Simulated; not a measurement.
# Benzene C6H6: properties by level of theory

Reference values: equilibrium volume per atom 9.88 Å³/atom (measured, temperature not stated, no zero-point or thermal correction, from a published cell, pressure not stated; as tabulated in Pia et al. (2024), arXiv:2402.13059).

```tsv
level (code)	equilibrium volume per atom (Å³/atom)	enthalpy of formation (eV/atom)
LDA	8.50	-0.041
PBEsol	10.55	-0.023
PBE-D3(BJ)	9.58	-0.030
PBE-D4	9.74	-0.017
rVV10	9.31	-0.037
```

Caveats: LDA has no dispersion term either, though it tends to give short spacings of layers, chains or molecules (LDA); the cell comes from a level without a dispersion term, which matters for the spacing of layers, chains or molecules (PBEsol). The program's density-functional and Hartree–Fock values are scalar-relativistic unless marked +SOC, with PAW data made under PBE.

Computed values are for the static lattice of crystalline benzene (Pbca). Enthalpies of formation are relative to graphite and H2 gas, without zero-point or thermal terms. These terms matter for the sign here: benzene's measured standard enthalpy of formation is positive.

The program is a first-principles code.
